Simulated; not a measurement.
We consider cubic perovskite KTaO3, described by r²SCAN+SOC (plane waves, PAW).

Numerical settings: plane-wave cutoff 560 eV, 8×8×8 k mesh, Fermi–Dirac smearing 0.01 eV, PAW data made under PBE.

Response to compression and expansion:

```tsv
V (Å³/atom)	P (GPa)	direct gap at Γ (eV)	smallest gap on the k mesh (eV)
11.931	14.83	3.167	2.645
12.185	9.35	3.137	2.591
12.439	4.42	3.103	2.536
12.693	0.00	3.065	2.482
12.947	-3.97	3.023	2.427
13.201	-7.53	2.979	2.373
13.455	-10.72	2.933	2.319
```

The fundamental gap (2.48 eV at the equilibrium volume, with added k points) lies elsewhere than Γ–Γ.

Measured, for comparison: band gap 3.64 eV (temperature not stated, no zero-point or thermal correction, indirect; as tabulated in Himmetoglu and Janotti (2016), arXiv:1601.06205).

Note: the relaxation could not lower the start's symmetry, so the cell can be a saddle point above a distorted one.
